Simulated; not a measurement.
CoSi₂ (fluorite or antifluorite type, Fm-3m) is relaxed with PBE (plane waves, PAW). What lattice parameters of the conventional cell result?

a = 5.360 Å.

Is it a metal or does it have a gap at this level?

No gap at this level.

Measured, for comparison: a (Å) 5.365 [room temperature; as given in Ganesh Hegde, R. Chris Bowen, Applied Physics Letters (2014), arXiv:1405.1317] against 5.360. The calculation is for a static lattice.

The cell was relaxed with PBE under the symmetry of its start. No spin polarisation was allowed.

Potentials: the earlier of the program's two PAW sets.
